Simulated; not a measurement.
# CHOSi (quartet): one geometry, many settings

Aim: run CHOSi (quartet) at one geometry under a spread of methods and options, and see what each costs and gives.

The runs use an electronic-structure code, Gaussian basis; the settings change from run to run.

23 further runs of the same task are left out: 11 that didn't finish, 12 set aside as unsound or not needed. Runs told in other sessions of the task aren't counted.

## (1) What is computed

The geometry is a PBE0/def2-TZVP stationary point (not a proven minimum) of the parent state, kept for this charge and spin.

4 atoms, charge 0, spin multiplicity 4.

Atoms are counted from 1 here; the program's logs count them from 0.

Bond lengths: C1–O2 1.127 Å, Si3–H4 1.529 Å.

## (2) CCSD(T) on UHF/cc-pVDZ

in.yaml

```yaml
crystal:
  periodic: [false, false, false]
  atoms:
    - {symbol: C, position_ang: [0.000000, -0.024020, 2.154831]}
    - {symbol: O, position_ang: [0.000000, 0.064782, 1.031260]}
    - {symbol: Si, position_ang: [0.000000, -0.078311, -1.463067]}
    - {symbol: H, position_ang: [0.000000, 1.439987, -1.279434]}
basis:
  gaussian: {orbitals: cc-pVDZ}
magnetization: {spin_polarized: true, initial_magnetization: 3}
correlation: {method: ccsd_t, electrons: outside_noble_gas}
accuracy: high
output: {forces: true}
```

Run with:

```console
$ dft run in.yaml --threads 1 --pin off --events-out ev --progress --plain --max-ram 2393MiB
```

Log (excerpt; [...] marks lines left out):

```text
Functional definition: HF
  name "HF"
  cite "Fock, Z. Phys. 61, 126 (1930) doi:10.1007/BF01340294"
  parent pbe
[...]
1032 factors; integrals over basis functions are off by at most 3.6e-9 eV
[...]
mean field -10942.16408361 eV, -402.1171132073 hartree, gradient 3.6e-8 eV, S^2 3.752736; 0 other end points of the search recorded, 0 dependent functions left out
7 core orbitals not correlated: weight in the atoms' cores, before any rotation towards them, 1.000 or more for the frozen orbitals, at most 0.000 for the correlated occupied ones
reference -10942.16408361 eV, -402.1171132073 hartree; 9, 6 occupied and 35, 38 virtual orbitals, 1032 factors
second order -9.24464992 eV of doubles, -0.00000000 eV of singles
cycle   1  -9.36889682 eV  change   -1.2e-1 eV  update   1.1e-1
[...]
cycle  25  -9.91056324 eV  change  -7.0e-10 eV  update  4.2e-10
perturbative correction -0.34647979 eV, -0.0127328974 hartree
[...]
Total energy: -10952.42112664 eV, -402.4940525862 hartree
Atom 0 at     0.000000    -0.024020     2.154831 Å, force    -0.000000    -0.244303     2.502427 eV/Å
Atom 1 at     0.000000     0.064782     1.031260 Å, force     0.000000     0.391865    -0.812707 eV/Å
Atom 2 at     0.000000    -0.078311    -1.463067 Å, force     0.000000     0.284607    -1.686197 eV/Å
Atom 3 at     0.000000     1.439987    -1.279434 Å, force     0.000000    -0.432170    -0.003523 eV/Å
Dipole moment:    -0.000000    -0.010724     0.194784 e Å
```

Run time: 18 s. Hardware: 1 thread of Arm Neoverse V1, shared host; peak memory 0.29 GiB.

From the report: ⟨S²⟩ of the determinant 3.753 (pure quartet: 3.75); correlation -10.2570 eV; T1 0.023; largest double amplitude 0.07.

## (3) BCCD on ROHF/6-31G*

in.yaml

```yaml
crystal:
  periodic: [false, false, false]
  atoms:
    - {symbol: C, position_ang: [0.000000, -0.024020, 2.154831]}
    - {symbol: O, position_ang: [0.000000, 0.064782, 1.031260]}
    - {symbol: Si, position_ang: [0.000000, -0.078311, -1.463067]}
    - {symbol: H, position_ang: [0.000000, 1.439987, -1.279434]}
basis:
  gaussian: {orbitals: "6-31G*"}
magnetization: {spin_polarized: false, initial_magnetization: 3}
hamiltonian: {pseudopotentials: {relativity: scalar}}
correlation: {method: bccd, electrons: outside_noble_gas}
```

Launched as before.

Log (excerpt; [...] marks lines left out):

```text
Functional definition: HF
  name "HF"
  cite "Fock, Z. Phys. 61, 126 (1930) doi:10.1007/BF01340294"
  parent pbe
[...]
470 factors; integrals over basis functions are off by at most 1.0e-3 eV
[...]
mean field -10957.81902300 eV, -402.6924216188 hartree, gradient 2.2e-6 eV, S^2 3.750000; 0 other end points of the search recorded, 0 dependent functions left out
[...]
7 core orbitals not correlated: weight in the atoms' cores, before any rotation towards them, 1.000 or more for the frozen orbitals, at most 0.000 for the correlated occupied ones
reference -10957.81902300 eV, -402.6924216188 hartree; 9, 6 occupied and 35, 38 virtual orbitals, 470 factors
second order -8.86645427 eV of doubles, -0.01852618 eV of singles
cycle   1  -8.92331643 eV  change   -3.8e-2 eV  update   1.1e-1
[...]
cycle  11  -9.43541600 eV  change   -1.4e-5 eV  update   1.3e-5
Total energy: -10967.25443900 eV, -403.0391667612 hartree
Relativity: scalar
```

It took 1.6 s on 1 thread of Arm Neoverse V1, shared host.

From the report: correlation -9.4354 eV; largest double amplitude 0.07.

## (4) BCCD(T) on UHF/6-31G

in.yaml

```yaml
crystal:
  periodic: [false, false, false]
  atoms:
    - {symbol: C, position_ang: [0.000000, -0.024020, 2.154831]}
    - {symbol: O, position_ang: [0.000000, 0.064782, 1.031260]}
    - {symbol: Si, position_ang: [0.000000, -0.078311, -1.463067]}
    - {symbol: H, position_ang: [0.000000, 1.439987, -1.279434]}
basis:
  gaussian: {orbitals: 6-31G}
magnetization: {spin_polarized: true, initial_magnetization: 3}
correlation: {method: bccd_t, electrons: outside_noble_gas}
output: {forces: true}
```

Launched as before.

Log (excerpt; [...] marks lines left out):

```text
Functional definition: HF
  name "HF"
  cite "Fock, Z. Phys. 61, 126 (1930) doi:10.1007/BF01340294"
  parent pbe
[...]
375 factors; integrals over basis functions are off by at most 2.1e-4 eV
[...]
mean field -10939.10404766 eV, -402.0046589604 hartree, gradient 2.8e-6 eV, S^2 3.751240; 2 other end points of the search recorded, 0 dependent functions left out
determinant -10939.10404766 eV, -402.0046589604 hartree, with singles and doubles -10945.63196354 eV, -402.2445554444 hartree
determinant -10935.81513922 eV, -401.8837938046 hartree, with singles and doubles -10941.77349262 eV, -402.1027592535 hartree
determinant -10935.78871261 eV, -401.8828226445 hartree, with singles and doubles -10941.74105708 eV, -402.1015672692 hartree
7 core orbitals not correlated: weight in the atoms' cores, before any rotation towards them, 1.000 or more for the frozen orbitals, at most 0.000 for the correlated occupied ones
reference -10939.10404766 eV, -402.0046589604 hartree; 9, 6 occupied and 17, 20 virtual orbitals, 375 factors
second order -6.29863606 eV of doubles, -0.00000000 eV of singles
cycle   1  -6.48496656 eV  change    4.3e-2 eV  update   2.2e-2
[...]
cycle  11  -6.48589031 eV  change   -4.2e-7 eV  update   7.4e-7
perturbative correction -0.28517929 eV, -0.0104801455 hartree
[...]
Total energy: -10945.87511726 eV, -402.2534911785 hartree
Atom 0 at     0.000000    -0.024020     2.154831 Å, force     0.000000    -0.455333     5.328483 eV/Å
Atom 1 at     0.000000     0.064782     1.031260 Å, force     0.000000     0.583696    -3.626971 eV/Å
Atom 2 at     0.000000    -0.078311    -1.463067 Å, force     0.000000     0.048951    -1.705282 eV/Å
Atom 3 at     0.000000     1.439987    -1.279434 Å, force     0.000000    -0.177314     0.003770 eV/Å
Dipole moment:    -0.000000    -0.077899     0.252508 e Å
```

Run time: 2.7 s. Hardware: 1 thread of Arm Neoverse V1, shared host.

From the report: ⟨S²⟩ of the determinant 3.751 (pure quartet: 3.75); correlation -6.7711 eV; largest double amplitude 0.08.

## (5) CCSD/cc-pVDZ

Changes to in.yaml since step 4:

```diff
@@ -8,5 +8,6 @@
 basis:
-  gaussian: {orbitals: 6-31G}
-magnetization: {spin_polarized: true, initial_magnetization: 3}
-correlation: {method: bccd_t, electrons: outside_noble_gas}
+  gaussian: {orbitals: cc-pVDZ}
+magnetization: {spin_polarized: false, initial_magnetization: 3}
+hamiltonian: {xc: {name: r2SCAN}}
+correlation: {method: ccsd, electrons: all}
 output: {forces: true}
```

The command is unchanged.

Log (excerpt; [...] marks lines left out):

```text
Functional definition: r2SCAN
  name "r2SCAN"
  cite "Furness, Kaplan, Ning, Perdew & Sun, J. Phys. Chem. Lett. 11, 8208 (2020) doi:10.1021/acs.jpclett.0c02405"
  cite "Furness, Kaplan, Ning, Perdew & Sun, J. Phys. Chem. Lett. 11, 9248 (2020) doi:10.1021/acs.jpclett.0c03077"
  parent r2scan
[...]
494 factors; integrals over basis functions are off by at most 1.3e-3 eV
[...]
mean field -10970.02845494 eV, -403.1411099668 hartree, gradient 6.9e-6 eV, S^2 3.750000; 1 other end points of the search recorded, 0 dependent functions left out
reference -10941.63579326 eV, -402.0976988953 hartree; 16, 13 occupied and 35, 38 virtual orbitals, 494 factors
second order -10.12524338 eV of doubles, -0.39695769 eV of singles
cycle   1  -10.10035021 eV  change    4.1e-1 eV  update   1.1e-1
[...]
cycle  13  -10.64077778 eV  change   -2.7e-6 eV  update   1.4e-6
[...]
Total energy: -10952.27657104 eV, -402.4887402661 hartree
Atom 0 at     0.000000    -0.024020     2.154831 Å, force     0.000000    -0.168492     1.551351 eV/Å
Atom 1 at     0.000000     0.064782     1.031260 Å, force    -0.000000     0.317695     0.148931 eV/Å
Atom 2 at     0.000000    -0.078311    -1.463067 Å, force    -0.000000     0.339153    -1.692137 eV/Å
Atom 3 at     0.000000     1.439987    -1.279434 Å, force    -0.000000    -0.488356    -0.008145 eV/Å
Dipole moment:    -0.000000    -0.015545     0.206506 e Å
```

Run time: 21 s. Hardware: 1 thread of Arm Neoverse V1, shared host; peak memory 0.26 GiB.

From the report: correlation -10.6408 eV; T1 0.012; largest double amplitude 0.07. The orbitals are Kohn-Sham ones, so correlation energy and T1 don't compare with those on Hartree-Fock orbitals.

## (6) CCSD(T) on ROHF/cc-pVDZ

Changes to in.yaml since step 5:

```diff
@@ -8,6 +8,6 @@
 basis:
-  gaussian: {orbitals: cc-pVDZ}
+  gaussian: {orbitals: cc-pVDZ, fitting: {mean_field: def2-universal-jkfit}}
 magnetization: {spin_polarized: false, initial_magnetization: 3}
-hamiltonian: {xc: {name: r2SCAN}}
-correlation: {method: ccsd, electrons: all}
+correlation: {method: ccsd_t, electrons: all}
+scf: {omitted_lower_state_checks: [cluster_reference]}
 output: {forces: true}
```

Same command.

Log (excerpt; [...] marks lines left out):

```text
Functional definition: HF
  name "HF"
  cite "Fock, Z. Phys. 61, 126 (1930) doi:10.1007/BF01340294"
  parent pbe
[...]
298 factors; integrals over basis functions are off by at most 3.9e-1 eV
[...]
mean field -10942.13126484 eV, -402.1159071400 hartree, gradient 1.7e-6 eV, S^2 3.750000; 0 other end points of the search recorded, 0 dependent functions left out
reference -10942.13126484 eV, -402.1159071400 hartree; 16, 13 occupied and 35, 38 virtual orbitals, 298 factors
second order -9.51519082 eV of doubles, -0.01927639 eV of singles
cycle   1  -9.64315055 eV  change   -1.1e-1 eV  update   1.1e-1
[...]
cycle  13  -10.18707284 eV  change   -2.0e-6 eV  update   1.5e-6
perturbative correction -0.35325179 eV, -0.0129817637 hartree
[...]
Total energy: -10952.67158947 eV, -402.5032569255 hartree
Atom 0 at     0.000000    -0.024020     2.154831 Å, force    -0.000000    -0.239882     2.444432 eV/Å
Atom 1 at     0.000000     0.064782     1.031260 Å, force     0.000000     0.386890    -0.766736 eV/Å
Atom 2 at     0.000000    -0.078311    -1.463067 Å, force     0.000000     0.292272    -1.673414 eV/Å
Atom 3 at     0.000000     1.439987    -1.279434 Å, force    -0.000000    -0.439280    -0.004282 eV/Å
Dipole moment:    -0.000000    -0.010149     0.195369 e Å
Checks for a lower state left out: cluster_reference
```

It took 28 s on 1 thread of Arm Neoverse V1, shared host; peak memory 0.28 GiB.

From the report: correlation -10.5403 eV; T1 0.018; largest double amplitude 0.07.

## (7) The runs in one table

Where basis and cores are those of an earlier UCCSDT(Q)/cc-pVDZ run (-10952.4792 eV), and the records show the same count of frozen orbitals and kind of state, the miss against it is given; a blank cell means that this couldn't be shown.

| level | correlated | functions | energy (eV) | from UCCSDT(Q) (meV) | time |
| --- | --- | --- | --- | --- | --- |
| CCSD(T) on UHF/cc-pVDZ | outside noble gas | 51 | -10952.4211 | 58.1 | 18 s |
| BCCD on ROHF/6-31G* (relativity set) | outside noble gas | 51 | -10967.2544 |  | 1.6 s |
| BCCD(T) on UHF/6-31G | outside noble gas | 33 | -10945.8751 |  | 2.7 s |
| CCSD/cc-pVDZ (on r2SCAN orbitals) | all | 51 | -10952.2766 |  | 21 s |
| CCSD(T) on ROHF/cc-pVDZ | all | 51 | -10952.6716 |  | 28 s |

## (8) Outcome

| quantity | value |
| --- | --- |
| runs | 5 |
| quickest | BCCD on ROHF/6-31G* (relativity set), 1.6 s |
| slowest | CCSD(T) on ROHF/cc-pVDZ, 28 s |

In words: Total energies in different bases, with other cores or another treatment of relativity can't be set against each other. CCSD(T) on ROHF/cc-pVDZ took 18 times as long as BCCD on ROHF/6-31G* (relativity set); the jobs differ in more than the method.
